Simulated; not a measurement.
In plane-wave PAW r²SCAN, TiSe₂ in the CdI2 type structure (P-3m1) relaxes to a = 3.560 Å, c = 6.318 Å. Ti has 6 nearest neighbours from 2.56 Å (octahedral); Se has 3 nearest neighbours from 2.56 Å (trigonal pyramidal). Its formation energy from the elements is -1.30 eV/atom, with no fitted shifts.

Electronic character: metallic (no gap).

Measured, for comparison: a (Å) 3.536 [temperature not stated; as given in Torbjörn Björkman, The Journal of Chemical Physics (2014), arXiv:1406.2436] against 3.560; c (Å) 5.996 [temperature not stated; as given in Torbjörn Björkman, The Journal of Chemical Physics (2014), arXiv:1406.2436] against 6.318. The calculation is for a static lattice.

The r²SCAN relaxation kept the symmetry of its start. The run is not spin-polarised. A crystal of weakly bound layers computed without a dispersion correction: the cell and the soft elastic constants depend strongly on that. The references are the lowest solids computed at this level, not always the standard phases. Scalar-relativistic: spin–orbit coupling is off unless named, which matters more the heavier the elements.

Potentials: the later of the program's two PAW sets.
